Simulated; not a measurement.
Hf, first-principles data

Hf (hcp (Mg type), space group No. 194), a = 3.1209 Å, b = 3.1209 Å, c = 4.9388 Å, α = 90.00°, β = 90.00°, γ = 120.00°.

Space group P6_3/mmc (No. 194), hcp (Mg type); conventional cell a = 3.121 Å, b = 3.121 Å, c = 4.939 Å, α = 90.00°, β = 90.00°, γ = 120.00°.

Method: LDA (plane waves, PAW). Structure relaxed to zero pressure with the same functional. Other levels are named where they apply.

**Cell and energy**

| Item | Result |
|---|---|
| Volume per atom | 20.83 Å³ |
| Density | 14.23 g/cm³ |

**Electronic structure**

| Item | Result |
|---|---|
| Electronic character | metallic (no gap) |
| Density of states at the Fermi level | 0.71 states/eV per atom (mean over ±0.08 eV) |

Measured values beside these (the calculation is for a static lattice, so differences also hold thermal and zero-point effects unless the basis says static lattice):

```tsv
quantity	measured	LDA	basis and source
V (Å³/atom)	22.30	20.83	static lattice; 0 K; as given in K. Lejaeghere, V. Van Speybroeck, G. Van Oost et al., Critical reviews in solid state and materials sciences (2013), arXiv:1204.2733
```

Symmetry was held in the LDA relaxation. No spin polarisation was allowed. Axis ratios of metals converge slowly with the k-mesh, so a and c are less sure than the volume. Spin–orbit coupling is left out wherever it is not named.

Potentials: the later of the program's two PAW sets.
